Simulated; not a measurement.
# SiCP (doublet): one geometry, many settings

What do other methods and options give for SiCP (doublet) at this geometry, and how long do they take?

Computed with an electronic-structure code, Gaussian basis. Level: the settings change from run to run.

22 further runs of the same task are left out: 11 that didn't finish, 11 set aside as unsound or not needed.

### Step 1. The system

The geometry is a PBE0/def2-TZVP stationary point (not a proven minimum).

3 atoms, charge 0, spin multiplicity 2.

Atoms are counted from 1 here; the program's logs count them from 0.

Bond lengths: P1–C2 1.580 Å, C2–Si3 1.754 Å. Angles: P1–C2–Si3 180.0°.

### Step 2. CASSCF(1,4)/cc-pVDZ

Input file in.yaml:

```yaml
crystal:
  periodic: [false, false, false]
  atoms:
    - {symbol: P, position_ang: [0.000000, 0.000000, -1.637933]}
    - {symbol: C, position_ang: [0.000000, 0.000000, -0.058233]}
    - {symbol: Si, position_ang: [0.000000, 0.000000, 1.696167]}
basis:
  gaussian: {orbitals: cc-pVDZ}
magnetization: {spin_polarized: false, initial_magnetization: 1}
correlation: {active_space: {window: {electrons: 1, orbitals: 4}}}
accuracy: high
output: {forces: true}
```

The run is started by

```console
dft run in.yaml --threads 1 --pin off --events-out ev --progress --plain --max-ram 2393MiB
```

Output:

```text
Functional definition: HF
  name "HF"
  cite "Fock, Z. Phys. 61, 126 (1930) doi:10.1007/BF01340294"
  parent pbe
  exchange = exact_x
  correlation = 0
991 factors; integrals over basis functions are off by at most 3.5e-9 eV
mean field evaluation 1: about -18160.0061 eV, gradient 2.2e1 eV
mean field evaluation 2: about -18160.0191 eV, gradient 2.2e1 eV
mean field evaluation 4: about -18161.6291 eV, gradient 2.8e0 eV
mean field evaluation 8: about -18161.7127 eV, gradient 4.0e-1 eV
mean field evaluation 16: about -18161.7259 eV, gradient 1.0e-6 eV
mean field evaluation 32: about -18153.7275 eV, gradient 5.8e0 eV
mean field -18161.72587691 eV, -667.4311155166 hartree, gradient 3.6e-8 eV, S^2 0.750000; 5 other end points of the search recorded, 0 dependent functions left out
reference -18161.72587691 eV, -667.4311155166 hartree; 18, 17 occupied and 32, 33 virtual orbitals, 991 factors
state -18161.72587691 eV, -667.4311155166 hartree
the calculation of the forces begins
Total energy: -18161.72587691 eV, -667.4311155166 hartree
Atom 0 at     0.000000     0.000000    -1.637933 Å, force     0.000000    -0.000000     1.229587 eV/Å
Atom 1 at     0.000000     0.000000    -0.058233 Å, force    -0.000000     0.000000    -2.433816 eV/Å
Atom 2 at     0.000000     0.000000     1.696167 Å, force     0.000000    -0.000000     1.204229 eV/Å
Dipole moment:    -0.000000    -0.000000    -0.056068 e Å
```

It took 16 s on 1 thread of AMD EPYC, shared host.

From the report: 4 determinants; active occupations 1.00, 0.00, 0.00, 0.00. With so small a space the active step adds no correlation: the energy is the mean field's.

### Step 3. CCSD on UHF/STO-3G

Input file in.yaml:

```yaml
crystal:
  periodic: [false, false, false]
  atoms:
    - {symbol: P, position_ang: [0.000000, 0.000000, -1.637933]}
    - {symbol: C, position_ang: [0.000000, 0.000000, -0.058233]}
    - {symbol: Si, position_ang: [0.000000, 0.000000, 1.696167]}
basis:
  gaussian: {orbitals: STO-3G}
magnetization: {spin_polarized: true, initial_magnetization: 1}
correlation: {method: ccsd, electrons: valence}
```

Same command.

Output:

```text
Functional definition: HF
  name "HF"
  cite "Fock, Z. Phys. 61, 126 (1930) doi:10.1007/BF01340294"
  parent pbe
  exchange = exact_x
  correlation = 0
253 factors; integrals over basis functions are off by at most 3.9e-5 eV
mean field evaluation 1: about -17951.8128 eV, gradient 8.9e0 eV
mean field evaluation 2: about -17951.8341 eV, gradient 8.9e0 eV
mean field evaluation 4: about -17953.0214 eV, gradient 2.5e0 eV
mean field evaluation 8: about -17953.5468 eV, gradient 1.3e0 eV
mean field evaluation 16: about -17954.0340 eV, gradient 5.8e-5 eV
mean field evaluation 32: about -17953.0138 eV, gradient 2.1e-6 eV
mean field evaluation 64: about -17953.2381 eV, gradient 7.4e-1 eV
mean field evaluation 96: about -17953.3729 eV, gradient 6.8e-1 eV
mean field evaluation 128: about -17953.4764 eV, gradient 1.1e0 eV
mean field evaluation 160: about -17953.9917 eV, gradient 5.6e-1 eV
mean field evaluation 192: about -17953.2173 eV, gradient 9.8e-1 eV
mean field evaluation 224: about -17953.2267 eV, gradient 1.8e0 eV
mean field evaluation 256: about -17953.6340 eV, gradient 1.6e0 eV
mean field evaluation 288: about -17952.2962 eV, gradient 1.7e0 eV
mean field evaluation 320: about -17948.4190 eV, gradient 1.2e0 eV
mean field evaluation 352: about -17950.8365 eV, gradient 3.9e0 eV
mean field evaluation 384: about -17951.5872 eV, gradient 1.1e0 eV
mean field evaluation 416: about -17952.2659 eV, gradient 2.9e0 eV
mean field evaluation 448: about -17950.9785 eV, gradient 7.8e-4 eV
mean field evaluation 480: about -17948.7205 eV, gradient 5.5e-2 eV
mean field evaluation 512: about -17952.8027 eV, gradient 3.1e0 eV
mean field evaluation 544: about -17953.3057 eV, gradient 2.6e-1 eV
mean field evaluation 576: about -17952.9075 eV, gradient 2.0e0 eV
mean field -17954.03400264 eV, -659.7985799157 hartree, gradient 1.3e-6 eV, S^2 1.644539; 10 other end points of the search recorded, 0 dependent functions left out
determinant -17954.03400264 eV, -659.7985799157 hartree, with singles and doubles -17958.12304629 eV, -659.9488494982 hartree
determinant -17953.01380642 eV, -659.7610883962 hartree, with singles and doubles -17958.10147379 eV, -659.9480567233 hartree
determinant -17952.98613271 eV, -659.7600714060 hartree, with singles and doubles -17958.08882258 eV, -659.9475918000 hartree
determinant -17951.19560577 eV, -659.6942707546 hartree, with singles and doubles -17954.40690311 eV, -659.8122837550 hartree
determinant -17950.97848744 eV, -659.6862918030 hartree, with singles and doubles -17955.07057543 eV, -659.8366732630 hartree
determinant -17954.03400264 eV, -659.7985799157 hartree, with singles and doubles -17958.14467380 eV, -659.9496442945 hartree
determinant -17953.01380642 eV, -659.7610883962 hartree, with singles and doubles -17958.09306640 eV, -659.9477477574 hartree
determinant -17952.98613271 eV, -659.7600714060 hartree, with singles and doubles -17958.09100963 eV, -659.9476721727 hartree
11 core orbitals not correlated: weight in the atoms' cores, before any rotation towards them, 1.000 or more for the frozen orbitals, at most 0.000 for the correlated occupied ones
reference -17954.03400264 eV, -659.7985799157 hartree; 7, 6 occupied and 5, 6 virtual orbitals, 253 factors
second order -2.40274012 eV of doubles, -0.00000000 eV of singles
cycle   1  -4.11066674 eV  change    4.4e-6 eV  update   3.7e-6
cycle   2  -4.11065300 eV  change    1.4e-5 eV  update   2.8e-6
cycle   3  -4.11064863 eV  change    4.4e-6 eV  update   1.1e-6
Total energy: -17958.14465127 eV, -659.9496434666 hartree
```

Wall time 24 s (1 thread of AMD EPYC, shared host).

From the report: ⟨S²⟩ of the determinant 1.645 (pure doublet: 0.75); correlation -4.1106 eV; T1 0.094; largest double amplitude 0.14. The determinant is far from a pure spin state, so its energy mixes those of several spin states (harmless only where they are near-degenerate, as at dissociation).

### Step 4. CCSD(T)/cc-pVDZ

Edit in.yaml of step 3 so:

```diff
@@ -7,4 +7,6 @@
 basis:
-  gaussian: {orbitals: STO-3G}
+  gaussian: {orbitals: cc-pVDZ}
 magnetization: {spin_polarized: true, initial_magnetization: 1}
-correlation: {method: ccsd, electrons: valence}
+hamiltonian: {xc: {name: B3LYP}}
+correlation: {method: ccsd_t, electrons: all}
+scf: {omitted_lower_state_checks: [cluster_reference]}
```

Launched as before.

Output:

```text
Functional definition: B3LYP
  name "B3LYP"
  cite "Stephens, Devlin, Chabalowski & Frisch, J. Phys. Chem. 98, 11623 (1994) doi:10.1021/j100096a001"
  cite "Becke, Phys. Rev. A 38, 3098 (1988) doi:10.1103/PhysRevA.38.3098"
  cite "Lee, Yang & Parr, Phys. Rev. B 37, 785 (1988) doi:10.1103/PhysRevB.37.785"
  cite "Vosko, Wilk & Nusair, Can. J. Phys. 58, 1200 (1980) doi:10.1139/p80-159"
  parameter a0 = 0.2
  parameter ax = 0.72
  parameter ac = 0.81
  exchange = (1 - a0 - ax)*slater_x + ax*b88_x + a0*exact_x
  correlation = (1 - ac)*vwn_rpa_c + ac*lyp_c
these checks for a lower state are left out or cut short: cluster_reference
510 factors; integrals over basis functions are off by at most 1.2e-3 eV
mean field evaluation 1: about -18191.9667 eV, gradient 4.2e1 eV
mean field evaluation 2: about -18192.0358 eV, gradient 4.2e1 eV
mean field evaluation 4: about -18199.1957 eV, gradient 1.5e1 eV
mean field evaluation 8: about -18201.0482 eV, gradient 2.2e-1 eV
mean field evaluation 16: about -18201.0494 eV, gradient 7.3e-4 eV
mean field evaluation 32: about -18201.0494 eV, gradient 8.1e-6 eV
mean field evaluation 64: about -18195.1009 eV, gradient 5.1e0 eV
mean field -18201.04941652 eV, -668.8762289427 hartree, gradient 6.3e-7 eV, S^2 0.768132; 1 other end points of the search recorded, 0 dependent functions left out
reference -18161.45431886 eV, -667.4211359423 hartree; 18, 17 occupied and 32, 33 virtual orbitals, 510 factors
second order -9.12365445 eV of doubles, -0.41328436 eV of singles
cycle   1  -9.14576718 eV  change    3.8e-1 eV  update   1.2e-1
cycle   2  -9.56998570 eV  change   -4.2e-1 eV  update   4.1e-2
cycle   3  -9.67157447 eV  change   -1.0e-1 eV  update   1.8e-2
cycle   4  -9.67899405 eV  change   -7.4e-3 eV  update   7.3e-3
cycle   5  -9.68172351 eV  change   -2.7e-3 eV  update   4.1e-3
cycle   6  -9.68175798 eV  change   -3.4e-5 eV  update   2.0e-3
cycle   7  -9.68178033 eV  change   -2.2e-5 eV  update   7.4e-4
cycle   8  -9.68204236 eV  change   -2.6e-4 eV  update   4.0e-4
cycle   9  -9.68198626 eV  change    5.6e-5 eV  update   1.7e-4
cycle  10  -9.68195038 eV  change    3.6e-5 eV  update   9.2e-5
cycle  11  -9.68201048 eV  change   -6.0e-5 eV  update   4.6e-5
cycle  12  -9.68198061 eV  change    3.0e-5 eV  update   1.8e-5
perturbative correction -0.56537719 eV, -0.0207772285 hartree
Total energy: -18171.70167667 eV, -667.7977193957 hartree
Checks for a lower state left out: cluster_reference
```

Run time: 21 s. Hardware: 1 thread of AMD EPYC, shared host.

From the report: ⟨S²⟩ of the determinant 0.768 (pure doublet: 0.75); correlation -10.2474 eV; T1 0.011; largest double amplitude 0.08. The orbitals are Kohn-Sham ones, so correlation energy and T1 don't compare with those on Hartree-Fock orbitals.

### Step 5. HF/cc-pVDZ

Input file in.yaml:

```yaml
crystal:
  periodic: [false, false, false]
  atoms:
    - {symbol: P, position_ang: [0.000000, 0.000000, -1.637933]}
    - {symbol: C, position_ang: [0.000000, 0.000000, -0.058233]}
    - {symbol: Si, position_ang: [0.000000, 0.000000, 1.696167]}
basis:
  gaussian: {orbitals: cc-pVDZ, fitting: {mean_field: def2-universal-jkfit}}
magnetization: {spin_polarized: true, initial_magnetization: 1}
hamiltonian: {xc: hf}
output: {forces: true, orbitals: {seedname: orbitals}}
```

The command is unchanged.

Output:

```text
Functional definition: HF
  name "HF"
  cite "Fock, Z. Phys. 61, 126 (1930) doi:10.1007/BF01340294"
  parent pbe
  exchange = exact_x
  correlation = 0
331 factors; integrals over basis functions are off by at most 2.7e-2 eV
mean field evaluation 1: about -18159.9687 eV, gradient 1.6e1 eV
mean field evaluation 2: about -18160.9980 eV, gradient 1.2e1 eV
mean field evaluation 4: about -18161.9625 eV, gradient 1.5e0 eV
mean field evaluation 8: about -18162.1211 eV, gradient 4.4e-1 eV
mean field evaluation 16: about -18162.2286 eV, gradient 2.4e-2 eV
mean field evaluation 32: about -18162.0619 eV, gradient 5.2e-1 eV
mean field evaluation 64: about -18160.9983 eV, gradient 1.2e1 eV
mean field evaluation 96: about -18159.9892 eV, gradient 8.1e-1 eV
mean field -18162.22865395 eV, -667.4495922319 hartree, gradient 7.8e-6 eV, S^2 1.305874; 4 other end points of the search recorded, 0 dependent functions left out
the calculation of the forces begins
reference -18162.22865395 eV, -667.4495922319 hartree; 18, 17 occupied and 32, 33 virtual orbitals, 331 factors
Total energy: -18162.22865395 eV, -667.4495922319 hartree
Atom 0 at     0.000000     0.000000    -1.637933 Å, force    -0.000000    -0.000000    -1.616526 eV/Å
Atom 1 at     0.000000     0.000000    -0.058233 Å, force     0.000000     0.000000     0.471042 eV/Å
Atom 2 at     0.000000     0.000000     1.696167 Å, force     0.000000     0.000000     1.145484 eV/Å
Dipole moment:     0.000000    -0.000000    -0.024396 e Å
```

Wall time 11 s (1 thread of AMD EPYC, shared host).

From the report: ⟨S²⟩ of the determinant 1.306 (pure doublet: 0.75). The determinant is far from a pure spin state, so its energy mixes those of several spin states (harmless only where they are near-degenerate, as at dissociation).

### Step 6. CISD/aug-cc-pVDZ

Input file in.yaml:

```yaml
crystal:
  periodic: [false, false, false]
  atoms:
    - {symbol: P, position_ang: [0.000000, 0.000000, -1.637933]}
    - {symbol: C, position_ang: [0.000000, 0.000000, -0.058233]}
    - {symbol: Si, position_ang: [0.000000, 0.000000, 1.696167]}
basis:
  gaussian: {orbitals: aug-cc-pVDZ}
magnetization: {spin_polarized: false, initial_magnetization: 1}
correlation: {active_space: {ras: {orbitals: [6, 1, 59], electrons: 13, max_holes: 2, max_particles: 2}, fixed_orbitals: true}}
scf: {lower_state_search: full}
```

The command is unchanged.

Output:

```text
Functional definition: HF
  name "HF"
  cite "Fock, Z. Phys. 61, 126 (1930) doi:10.1007/BF01340294"
  parent pbe
  exchange = exact_x
  correlation = 0
800 factors; integrals over basis functions are off by at most 9.9e-4 eV
mean field evaluation 1: about -18159.1405 eV, gradient 2.9e1 eV
mean field evaluation 2: about -18159.1411 eV, gradient 2.9e1 eV
mean field evaluation 4: about -18161.7043 eV, gradient 3.3e0 eV
mean field evaluation 8: about -18161.8213 eV, gradient 1.9e-1 eV
mean field evaluation 16: about -18161.1813 eV, gradient 6.3e0 eV
mean field evaluation 32: about -18060.6654 eV, gradient 1.4e2 eV
mean field evaluation 64: about -18161.8226 eV, gradient 4.1e-3 eV
mean field evaluation 96: about -18160.2696 eV, gradient 1.4e1 eV
mean field -18161.82260625 eV, -667.4346702544 hartree, gradient 2.4e-6 eV, S^2 0.750000; 7 other end points of the search recorded, 0 dependent functions left out
reference -18161.82260625 eV, -667.4346702544 hartree; 18, 17 occupied and 59, 60 virtual orbitals, 800 factors
state -18169.98974881 eV, -667.7348072075 hartree
Total energy: -18169.98974881 eV, -667.7348072075 hartree
```

It took 47 s on 1 thread of AMD EPYC, shared host.

From the report: 87,868 determinants.

[end of part 1 of 2]
